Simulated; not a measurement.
A short materials screen. In a compensated collinear magnet the operation that maps up-spin sites onto down-spin sites decides the bands: a translation or an inversion keeps both spins degenerate everywhere, while a rotation or mirror alone allows splitting without spin–orbit coupling (an altermagnet).

MnF2 serves as the reference. Splitting is the largest difference between spin-up and spin-down bands on the standard k path, from 1.5 eV below to 1.5 eV above the band edges or Fermi level.

Levels of theory: sublattices related by: symmetry analysis of the relaxed cell; splitting, gap: r²SCAN, the compensated collinear order computed, no spin–orbit coupling; volume per atom: r²SCAN, relaxed cell. The D4 dispersion term is added in values of the rows Mn (Cmcm, oS4).

Model phases, started by placing the elements on a structure type or from a typed cell, with no claim that they are known: Mn (Cmcm, oS4); CoAl (nearly CsCl type). Magnetic states: MnO2 antiferromagnetic, the lowest of the collinear orders tried; MnF2 antiferromagnetic, the lowest of the collinear orders tried; Mn (Cmcm, oS4) antiferromagnetic, the lowest of the collinear orders tried; CoAl (nearly CsCl type) antiferromagnetic, the lowest of the collinear orders tried. Functionals of the SCAN family are commonly reported to give itinerant 3d magnets too large moments and volumes. Real CoAl has the CsCl structure and no magnetic order, so its antiferromagnetism here is a product of the functional. Real MnO2 orders as a helix, so its class here holds for the collinear model only. No Hubbard U is applied to MnO2, MnF2; semilocal functionals delocalise d and f states too much, which shrinks gaps and can make false metals. No gap (0.00) means none at this level, which can close a small real gap. Spin–orbit coupling is left out unless named.

Model: ratio = splitting/25.85 meV. This only scales the splitting of the ordered ground state: MnO2 and MnF2 are paramagnetic at 300 K.

| crystal | sublattices related by | splitting on the path (meV) | gap (eV) | V (Å³/atom) | measured T_N (K) | splitting/k_BT at 300 K |
|---|---|---|---|---|---|---|
| MnO2 (rutile) | rotation or mirror only | 649 | 0.38 | 9.16 | 92 | 25.1 |
| MnF2 (rutile), reference | rotation or mirror only | 195 | 3.00 | 13.01 | 67.3 | 7.5 |
| Mn (Cmcm, oS4) | translation | 0 | 0.00 | 14.44 | – | 0.0 |
| CoAl (nearly CsCl type) | translation | 0 | 0.00 | 11.33 | – | 0.0 |

Ranking by splitting over k_BT, highest first: MnO2 (25.1 ± 2.5), MnF2 (7.5 ± 0.79), Mn (Cmcm, oS4) (0.0 ± 0.24) ≈ CoAl (nearly CsCl type) (0.0 ± 0.24). The ± follows from allowances picked for this note (splitting 10 % and 5 meV, 0.15 on the figure itself), carried to first order and added in quadrature; ≈ joins neighbours closer than their two ± added in quadrature. On this figure 1 of 3 candidates do clearly better than the reference.

Altermagnet by symmetry: MnO2, MnF2. The others are spin-degenerate by symmetry.

The class belongs to the spin order computed, the lowest of at most a few collinear ones; another order changes it. Where several phases of a formula are at hand, those over 0.1 eV/atom above the lowest were not drawn (by r²SCAN where it compared them, else by the largest value; a layered or molecular lowest phase counts only with a dispersion term); other phases could lie lower still. Rows are a sample of compensated magnets, kept where two or more show a splitting; agreement with measurement did not enter. Limits of the draw: moments over 0.3 μB, a splitting over 5 meV where a rotation links the moments and under it elsewhere. As a rule kept out of such tables: 4f compounds, cells found unstable in the tests at hand, and runs set to a pressure or over 12 % in volume from the crystal's fullest run. A dash marks a value that is not given here.

A measured value of the kinds listed is shown where the reference table holds a checked lead value of that kind for the structure, not marked there as doubtful, approximate or recalled, whatever its agreement with ours; values from the Materials Project, the COD, web pages and sources after 2024 are not used, and direct gaps only where our runs find the gap direct. Sources of the measured entries: MnO2 T_N (paramagnet to helical antiferromagnet; temperature not stated), as given in Mahajan et al. 2021, arXiv:2106.00520. MnF2 T_N (temperature not stated), as given in Mosleh et al. 2023, arXiv:2308.02026. Differences from them hold thermal and zero-point effects unless the basis says static lattice.
